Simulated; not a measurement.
# SiNH4 (quartet): correlated methods under varied settings at distance Si1–H5 along a hydrogen transfer = 1.582 Å

Aim: run SiNH4 (quartet) at one geometry under a spread of methods and options, and see what each costs and gives.

The runs use an electronic-structure code, Gaussian basis; the settings change from run to run.

11 further runs of the same task are left out: 1 for a mislabelled method, 8 that didn't finish, 2 set aside as unsound or not needed.

## Step 1: The system

The geometry derives from fragments relaxed apart (PBE0/def2-TZVP) and kept rigid, so it is no stationary point. A hydrogen atom is moved between rigid fragments.

6 atoms, charge 0, spin multiplicity 4.

Atoms are counted from 1 here; the program's logs count them from 0.

Bond lengths: Si1–H2 1.485 Å, Si1–H3 1.485 Å, Si1–H4 1.485 Å, Si1–H5 1.582 Å. Angles: H2–Si1–H3 109.5°, H2–Si1–H4 109.5°, H2–Si1–H5 109.5°, H3–Si1–H4 109.5°, H3–Si1–H5 109.5°, H4–Si1–H5 109.5°.

As a file:

```xyz
6
charge 0, multiplicity 4
Si   -0.97601    0.00000    0.00000
H    -1.47089    1.39971    0.00000
H    -1.47089   -0.69985    1.21218
H    -1.47089   -0.69985   -1.21218
H     0.60599    0.00000    0.00000
N     2.23099    0.00000    0.00000
```

## Step 2: BCCD on UHF/6-31G

The input, in.yaml:

```yaml
crystal:
  periodic: [false, false, false]
  atoms:
    - {symbol: Si, position_ang: [-0.976014, 0.000000, 0.000000]}
    - {symbol: H, position_ang: [-1.470886, 1.399708, 0.000000]}
    - {symbol: H, position_ang: [-1.470886, -0.699854, 1.212183]}
    - {symbol: H, position_ang: [-1.470886, -0.699854, -1.212183]}
    - {symbol: H, position_ang: [0.605986, 0.000000, 0.000000]}
    - {symbol: N, position_ang: [2.230986, 0.000000, 0.000000]}
basis:
  gaussian: {orbitals: 6-31G, fitting: {mean_field: def2-universal-jkfit}}
magnetization: {spin_polarized: true, initial_magnetization: 3}
correlation: {method: bccd, electrons: valence}
```

Command:

```
$ dft run in.yaml --threads 1 --pin off --events-out ev --progress --plain --max-ram 2393MiB
```

Standard output:

```text
Functional definition: HF
  name "HF"
  cite "Fock, Z. Phys. 61, 126 (1930) doi:10.1007/BF01340294"
  parent pbe
  exchange = exact_x
  correlation = 0
277 factors; integrals over basis functions are off by at most 8.1e-2 eV
mean field evaluation 1: about -9401.0919 eV, gradient 9.0e0 eV
mean field evaluation 2: about -9402.1134 eV, gradient 3.6e0 eV
mean field evaluation 4: about -9402.3441 eV, gradient 2.7e-1 eV
mean field evaluation 8: about -9402.1136 eV, gradient 3.6e0 eV
mean field -9402.34595449 eV, -345.5298406886 hartree, gradient 2.5e-6 eV, S^2 3.764651; 0 other end points of the search recorded, 0 dependent functions left out
6 core orbitals not correlated: weight in the atoms' cores, before any rotation towards them, 1.000 or more for the frozen orbitals, at most 0.000 for the correlated occupied ones
reference -9402.34595449 eV, -345.5298406886 hartree; 8, 5 occupied and 16, 19 virtual orbitals, 277 factors
second order -2.52265590 eV of doubles, -0.00000000 eV of singles
cycle   1  -3.11510068 eV  change   -5.9e-1 eV  update   6.1e-2
cycle   2  -3.38988374 eV  change   -2.7e-1 eV  update   2.6e-2
cycle   3  -3.40069753 eV  change   -1.1e-2 eV  update   7.3e-3
cycle   4  -3.40127612 eV  change   -5.8e-4 eV  update   3.3e-3
cycle   5  -3.40190605 eV  change   -6.3e-4 eV  update   1.7e-3
cycle   6  -3.40169944 eV  change    2.1e-4 eV  update   6.7e-4
cycle   7  -3.40185590 eV  change   -1.6e-4 eV  update   2.2e-4
cycle   8  -3.40190029 eV  change   -4.4e-5 eV  update   9.9e-5
cycle   9  -3.40184044 eV  change    6.0e-5 eV  update   3.9e-5
cycle  10  -3.40185513 eV  change   -1.5e-5 eV  update   1.7e-5
cycle  11  -3.40186074 eV  change   -5.6e-6 eV  update   6.8e-6
Total energy: -9405.74781523 eV, -345.6548567650 hartree
```

Wall time 0.39 s (1 thread of INTEL XEON PLATINUM 8581C at 2.30GHz, shared host).

From the report: ⟨S²⟩ of the determinant 3.765 (pure quartet: 3.75); correlation -3.4019 eV; largest double amplitude 0.05.

## Step 3: CCSD(T) on ROHF/cc-pVDZ

Edit in.yaml of step 2 so:

```diff
@@ -10,4 +10,5 @@
 basis:
-  gaussian: {orbitals: 6-31G, fitting: {mean_field: def2-universal-jkfit}}
-magnetization: {spin_polarized: true, initial_magnetization: 3}
-correlation: {method: bccd, electrons: valence}
+  gaussian: {orbitals: cc-pVDZ}
+magnetization: {spin_polarized: false, initial_magnetization: 3}
+hamiltonian: {pseudopotentials: {relativity: none}}
+correlation: {method: ccsd_t, electrons: valence, diis_vectors: 4}
```

Same command.

Standard output (excerpt; [...] marks lines left out):

```text
Functional definition: HF
  name "HF"
  cite "Fock, Z. Phys. 61, 126 (1930) doi:10.1007/BF01340294"
  parent pbe
[...]
491 factors; integrals over basis functions are off by at most 1.6e-3 eV
[...]
mean field -9404.20850065 eV, -345.5982879974 hartree, gradient 1.8e-6 eV, S^2 3.750000; 0 other end points of the search recorded, 0 dependent functions left out
[...]
6 core orbitals not correlated: weight in the atoms' cores, before any rotation towards them, 1.000 or more for the frozen orbitals, at most 0.000 for the correlated occupied ones
reference -9404.20850065 eV, -345.5982879974 hartree; 8, 5 occupied and 38, 41 virtual orbitals, 491 factors
second order -5.33284073 eV of doubles, -0.07238895 eV of singles
cycle   1  -6.38383582 eV  change   -9.8e-1 eV  update   6.7e-2
[...]
cycle  10  -6.71940579 eV  change    8.2e-6 eV  update   1.6e-5
perturbative correction -0.10947562 eV, -0.0040231549 hartree
Total energy: -9411.03738206 eV, -345.8492447606 hartree
```

Wall time 1.2 s (1 thread of INTEL XEON PLATINUM 8581C at 2.30GHz, shared host).

From the report: correlation -6.8289 eV; T1 0.019; largest double amplitude 0.03.

## Step 4: CCSD/cc-pVDZ

Edit in.yaml of step 3 so:

```diff
@@ -11,4 +11,5 @@
   gaussian: {orbitals: cc-pVDZ}
-magnetization: {spin_polarized: false, initial_magnetization: 3}
-hamiltonian: {pseudopotentials: {relativity: none}}
-correlation: {method: ccsd_t, electrons: valence, diis_vectors: 4}
+magnetization: {spin_polarized: true, initial_magnetization: 3}
+hamiltonian: {xc: {name: r2SCAN}}
+correlation: {method: ccsd, electrons: outside_noble_gas}
+output: {forces: true}
```

The command is unchanged.

Standard output (excerpt; [...] marks lines left out):

```text
Functional definition: r2SCAN
  name "r2SCAN"
  cite "Furness, Kaplan, Ning, Perdew & Sun, J. Phys. Chem. Lett. 11, 8208 (2020) doi:10.1021/acs.jpclett.0c02405"
  cite "Furness, Kaplan, Ning, Perdew & Sun, J. Phys. Chem. Lett. 11, 9248 (2020) doi:10.1021/acs.jpclett.0c03077"
  parent r2scan
[...]
491 factors; integrals over basis functions are off by at most 1.6e-3 eV
[...]
mean field -9425.89868696 eV, -346.3953876423 hartree, gradient 9.2e-6 eV, S^2 3.758447; 0 other end points of the search recorded, 0 dependent functions left out
6 core orbitals not correlated: weight in the atoms' cores, before any rotation towards them, 1.000 or more for the frozen orbitals, at most 0.000 for the correlated occupied ones
reference -9403.84364841 eV, -345.5848799248 hartree; 8, 5 occupied and 38, 41 virtual orbitals, 491 factors
second order -5.61760605 eV of doubles, -0.27995420 eV of singles
cycle   1  -6.72692915 eV  change   -8.3e-1 eV  update   5.9e-2
[...]
cycle  11  -7.02502631 eV  change   -2.3e-6 eV  update   4.0e-6
[...]
Total energy: -9410.86867472 eV, -345.8430448800 hartree
Atom 0 at    -0.976014     0.000000     0.000000 Å, force     0.861078    -0.000008    -0.000000 eV/Å
Atom 1 at    -1.470886     1.399708     0.000000 Å, force    -0.043500     0.112667     0.000000 eV/Å
Atom 2 at    -1.470886    -0.699854     1.212183 Å, force    -0.043496    -0.056329     0.097565 eV/Å
Atom 3 at    -1.470886    -0.699854    -1.212183 Å, force    -0.043496    -0.056329    -0.097565 eV/Å
Atom 4 at     0.605986     0.000000     0.000000 Å, force    -2.154779     0.000001    -0.000000 eV/Å
Atom 5 at     2.230986     0.000000     0.000000 Å, force     1.424193    -0.000001     0.000000 eV/Å
Dipole moment:     0.001470     0.000000    -0.000000 e Å
```

Wall time 4.8 s (1 thread of INTEL XEON PLATINUM 8581C at 2.30GHz, shared host).

From the report: ⟨S²⟩ of the determinant 3.758 (pure quartet: 3.75); correlation -7.0250 eV; T1 0.023; largest double amplitude 0.03. The orbitals are Kohn-Sham ones, so correlation energy and T1 don't compare with those on Hartree-Fock orbitals.

## Step 5: HF/def2-SVP

Edit in.yaml of step 4 so:

```diff
@@ -10,6 +10,7 @@
 basis:
-  gaussian: {orbitals: cc-pVDZ}
+  gaussian: {orbitals: def2-SVP, point_charges: [{charge: 0.50, position_ang: [4.915, -0.049, -0.258]}]}
 magnetization: {spin_polarized: true, initial_magnetization: 3}
-hamiltonian: {xc: {name: r2SCAN}}
-correlation: {method: ccsd, electrons: outside_noble_gas}
-output: {forces: true}
+hamiltonian: {xc: hf}
+accuracy: high
+scf: {lower_state_search: light}
+output: {forces: true, orbitals: {seedname: orbitals}}
```

The command is unchanged.

Standard output (excerpt; [...] marks lines left out):

```text
Functional definition: HF
  name "HF"
  cite "Fock, Z. Phys. 61, 126 (1930) doi:10.1007/BF01340294"
  parent pbe
[...]
1079 factors; integrals over basis functions are off by at most 8.9e-9 eV
[...]
mean field -9400.51260246 eV, -345.4624662440 hartree, gradient 2.3e-8 eV, S^2 3.767086; 0 other end points of the search recorded, 0 dependent functions left out
[...]
reference -9400.51260246 eV, -345.4624662440 hartree; 14, 11 occupied and 38, 41 virtual orbitals, 1079 factors
Total energy: -9400.51260246 eV, -345.4624662440 hartree
Atom 0 at    -0.976014     0.000000     0.000000 Å, force     0.592630     0.001652     0.008586 eV/Å
Atom 1 at    -1.470886     1.399708     0.000000 Å, force     0.104711    -0.064569    -0.001612 eV/Å
Atom 2 at    -1.470886    -0.699854     1.212183 Å, force     0.104625     0.031937    -0.057459 eV/Å
Atom 3 at    -1.470886    -0.699854    -1.212183 Å, force     0.104901     0.031575     0.053607 eV/Å
Atom 4 at     0.605986     0.000000     0.000000 Å, force    -2.700553     0.000046     0.000247 eV/Å
Atom 5 at     2.230986     0.000000     0.000000 Å, force     1.900843    -0.003118    -0.016416 eV/Å
Dipole moment:    -0.193734     0.001202     0.006318 e Å
```

Wall time 0.78 s (1 thread of INTEL XEON PLATINUM 8581C at 2.30GHz, shared host).

From the report: ⟨S²⟩ of the determinant 3.767 (pure quartet: 3.75).

## Step 6: MRCISD+Q(5,5)/6-31G

Edit in.yaml of step 5 so:

```diff
@@ -10,7 +10,6 @@
 basis:
-  gaussian: {orbitals: def2-SVP, point_charges: [{charge: 0.50, position_ang: [4.915, -0.049, -0.258]}]}
-magnetization: {spin_polarized: true, initial_magnetization: 3}
-hamiltonian: {xc: hf}
+  gaussian: {orbitals: 6-31G}
+magnetization: {spin_polarized: false, initial_magnetization: 3}
+correlation: {method: fic_mrcisd_q, electrons: outside_noble_gas, active_space: {window: {electrons: 5, orbitals: 5}, states: [{multiplicity: 4, weights: [1, 0.5, 1, 1]}], root: 2}}
 accuracy: high
 scf: {lower_state_search: light}
-output: {forces: true, orbitals: {seedname: orbitals}}
```

Same command.

Standard output (excerpt; [...] marks lines left out):

```text
Functional definition: HF
  name "HF"
  cite "Fock, Z. Phys. 61, 126 (1930) doi:10.1007/BF01340294"
  parent pbe
[...]
709 factors; integrals over basis functions are off by at most 3.7e-9 eV
[...]
mean field -9402.21605299 eV, -345.5250668965 hartree, gradient 2.8e-8 eV, S^2 3.750000; 0 other end points of the search recorded, 0 dependent functions left out
reference -9402.21605299 eV, -345.5250668965 hartree; 14, 11 occupied and 16, 19 virtual orbitals, 709 factors
state -9401.95346126 eV, -345.5154168284 hartree
state -9395.31925096 eV, -345.2716140967 hartree
state -9394.30876669 eV, -345.2344794847 hartree
state -9394.30876668 eV, -345.2344794845 hartree
contracted CI cycle   1: correlation 0.00000000 eV, 0.0000000000 hartree, residual 1.39e1 eV
contracted CI cycle   2: correlation -3.38011314 eV, -0.1242168669 hartree, residual 2.76e0 eV
[...]
contracted CI cycle  10: correlation -4.01065236 eV, -0.1473887558 hartree, residual 1.28e-3 eV
contracted CI cycle  11: correlation -4.01065240 eV, -0.1473887573 hartree, residual 4.25e-4 eV
contracted CI cycle  12: correlation -4.01065241 eV, -0.1473887574 hartree, residual 1.39e-4 eV
contracted CI cycle  13: correlation -4.01065241 eV, -0.1473887575 hartree, residual 4.23e-5 eV
contracted CI cycle  14: correlation -4.01065241 eV, -0.1473887575 hartree, residual 1.48e-5 eV
contracted CI cycle  15: correlation -4.01065241 eV, -0.1473887575 hartree, residual 5.32e-6 eV
contracted CI cycle  16: correlation -4.01065241 eV, -0.1473887575 hartree, residual 1.87e-6 eV
contracted CI cycle  17: correlation -4.01065241 eV, -0.1473887575 hartree, residual 6.48e-7 eV
state -9394.30876669 eV, -345.2344794847 hartree; corrected -9398.74300776 eV, -345.3974348383 hartree
state -9394.30876668 eV, -345.2344794845 hartree; corrected -9398.74300775 eV, -345.3974348380 hartree
Total energy: -9398.74300776 eV, -345.3974348383 hartree
```

It took 1.6 s on 1 thread of INTEL XEON PLATINUM 8581C at 2.30GHz, shared host.

From the report: 17 determinants; active occupations (of the averaged states) 1.29, 1.28, 1.28, 1.10, 0.05.

## Step 7: All runs side by side


```tsv
level	correlated	functions	energy (eV)	from UCCSDT(Q) (meV)	time
BCCD on UHF/6-31G	valence	30	-9405.7478		0.39 s
CCSD(T) on ROHF/cc-pVDZ	valence	52	-9411.0374		1.2 s
CCSD/cc-pVDZ (on r2SCAN orbitals)	outside noble gas	52	-9410.8687	199.2	4.8 s
HF/def2-SVP (beside a point charge)		52	-9400.5126		0.78 s
MRCISD+Q(5,5)/6-31G (excited root 2 of an average)	outside noble gas	30	-9398.7430		1.6 s
```

## Step 8: Summary of results

| quantity | value |
| --- | --- |
| runs | 5 |
| quickest | BCCD on UHF/6-31G, 0.39 s |
| slowest | CCSD/cc-pVDZ (on r2SCAN orbitals), 4.8 s |

What this shows: Total energies in different bases, with other cores or another treatment of relativity can't be set against each other. CCSD/cc-pVDZ (on r2SCAN orbitals) took 12 times as long as BCCD on UHF/6-31G; the jobs differ in more than the method. Cores frozen from Kohn-Sham orbitals shift the total energy.

Hardware used for the timed runs behind this: one thread of Intel Xeon Platinum 8581C. The machines were shared, and the program was a development build.
